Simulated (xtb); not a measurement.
Job for xtb: GFN1-xTB on CN, 2S+1 = 2, a spin state set in the input, which need not be the lowest, a point of a bond scan (R = 1.195 Å).

```
$ xtb mol.xyz --gfn 1 --sp --chrg 0 --uhf 1
2

C      0.00000000     0.00000000     0.00000000
N      0.00000000     0.00000000     1.19486600
```

It printed:

```
[...]
           -------------------------------------------------
          |                Calculation Setup                |
           -------------------------------------------------



           -------------------------------------------------
          |                 G F N 1 - x T B                 |
           -------------------------------------------------

        Reference                      10.1021/acs.jctc.7b00118
      * Hamiltonian:
        H0-scaling (s, p, d)           1.850000    2.250000    2.000000
        zeta-weighting                 0.000000
      * Dispersion:
        s8                             2.400000
        a1                             0.630000
        a2                             5.000000
        s9                             0.000000
      * Repulsion:
        kExp                           1.500000
        rExp                           1.000000
      * Coulomb:
        alpha                          2.000000
        third order                    atomic
        anisotropic                    false
      * Halogen bond correction:
        rad-scale                      1.300000
        damping                        0.440000


          ...................................................
          :                      SETUP                      :
          :.................................................:
          :  # basis functions                   8          :
          :  # atomic orbitals                   8          :
          :  # shells                            4          :
          :  # electrons                         9          :
          :  # halogen bonds                     0          :
          :  max. iterations                   250          :
          :  Hamiltonian                  GFN1-xTB          :
          :  restarted?                      false          :
          :  GBSA solvation                  false          :
          :  PC potential                    false          :
          :  electronic temp.          300.0000000     K    :
          :  accuracy                    1.0000000          :
          :  -> integral cutoff          0.2500000E+02      :
          :  -> integral neglect         0.1000000E-07      :
          :  -> SCF convergence          0.1000000E-05 Eh   :
          :  -> wf. convergence          0.2000000E-04 e    :
          :  Broyden damping             0.4000000          :
          :  net charge                          0          :
          :  unpaired electrons                  1          :
          ...................................................

 iter      E             dE          RMSdq      gap      omega  full diag
   1     -5.1998453 -0.519985E+01  0.689E+00    4.86       0.0  T
   2     -5.1988435  0.100181E-02  0.436E+00    4.79       1.0  T
   3     -5.1833470  0.154965E-01  0.362E+00    4.91       1.0  T
   4     -5.2027412 -0.193942E-01  0.105E-01    4.83       1.0  T
   5     -5.2027618 -0.206152E-04  0.257E-03    4.83      27.5  T
   6     -5.2027619 -0.134182E-07  0.325E-04    4.83     217.3  T
   7     -5.2027619 -0.888702E-10  0.620E-06    4.83   11406.5  T
   8     -5.2027619 -0.754952E-13  0.530E-09    4.83  100000.0  T

   *** convergence criteria satisfied after 8 iterations ***

         #    Occupation            Energy/Eh            Energy/eV
      -------------------------------------------------------------
         1        2.0000           -0.7695378             -20.9402
         2        2.0000           -0.5617070             -15.2848
         3        2.0000           -0.5182960             -14.1036
         4        2.0000           -0.5182960             -14.1036
         5        1.0000           -0.4491414             -12.2218 (HOMO)
         6                         -0.2716970              -7.3933 (LUMO)
         7                         -0.2716970              -7.3933
         8                          0.8012430              21.8029
      -------------------------------------------------------------
                  HL-Gap            0.1774445 Eh            4.8285 eV
             Fermi-level           -0.4220690 Eh          -11.4851 eV

 SCC (total)                   0 d,  0 h,  0 min,  0.001 sec
 SCC setup                      ...        0 min,  0.000 sec (  5.406%)
 Dispersion                     ...        0 min,  0.000 sec (  2.378%)
 classical contributions        ...        0 min,  0.000 sec (  1.266%)
 integral evaluation            ...        0 min,  0.000 sec ( 16.799%)
 iterations                     ...        0 min,  0.001 sec ( 49.790%)
 molecular gradient             ...        0 min,  0.000 sec ( 16.340%)
 printout                       ...        0 min,  0.000 sec (  7.287%)

         :::::::::::::::::::::::::::::::::::::::::::::::::::::
         ::                     SUMMARY                     ::
         :::::::::::::::::::::::::::::::::::::::::::::::::::::
         :: total energy              -5.133803474497 Eh    ::
         :: gradient norm              0.165548090731 Eh/a0 ::
         :: HOMO-LUMO gap              4.828509666461 eV    ::
         ::.................................................::
         :: SCC energy                -5.202761853588 Eh    ::
         :: -> electrostatic           0.006997493140 Eh    ::
         :: repulsion energy           0.069154599517 Eh    ::
         :: dispersion energy         -0.000196220426 Eh    ::
         :: halogen bond corr.         0.000000000000 Eh    ::
         :: add. restraining           0.000000000000 Eh    ::
         :: total charge               0.000000000000 e     ::
         :::::::::::::::::::::::::::::::::::::::::::::::::::::

           -------------------------------------------------
          |                Property Printout                |
           -------------------------------------------------

    * Orbital Energies and Occupations

         #    Occupation            Energy/Eh            Energy/eV
      -------------------------------------------------------------
         1        2.0000           -0.7695378             -20.9402
         2        2.0000           -0.5617070             -15.2848
         3        2.0000           -0.5182960             -14.1036
         4        2.0000           -0.5182960             -14.1036
         5        1.0000           -0.4491414             -12.2218 (HOMO)
         6                         -0.2716970              -7.3933 (LUMO)
         7                         -0.2716970              -7.3933
         8                          0.8012430              21.8029
      -------------------------------------------------------------
                  HL-Gap            0.1774445 Eh            4.8285 eV
             Fermi-level           -0.4220690 Eh          -11.4851 eV

  Mulliken/CM5 charges         n(s)   n(p)   n(d)
     1C     0.18959  0.29673   1.354  2.457  0.000
     2N    -0.18959 -0.29673   1.675  3.515  0.000

Wiberg/Mayer (AO) data.
largest (>0.10) Wiberg bond orders for each atom

 ---------------------------------------------------------------------------
     #   Z sym  total        # sym  WBO       # sym  WBO       # sym  WBO
 ---------------------------------------------------------------------------
     1   6 C    3.180 --     2 N    3.180
     2   7 N    3.180 --     1 C    3.180
 ---------------------------------------------------------------------------

Topologies differ in total number of bonds
Writing topology from bond orders to xtbtopo.mol

 dipole moment from electron density (au)
     X       Y       Z
   0.0000   0.0000  -0.6075  total (Debye):    1.544


           -------------------------------------------------
          | TOTAL ENERGY               -5.133803474497 Eh   |
          | GRADIENT NORM               0.165548090731 Eh/α |
Note: The following floating-point exceptions are signalling: IEEE_DENORMAL
normal termination of xtb
          | HOMO-LUMO GAP               4.828509666461 eV   |
           -------------------------------------------------

------------------------------------------------------------------------
------------------------------------------------------------------------
 total:
 SCF:
```

The run finished.

Cost: around 0.020 core-seconds (rough).
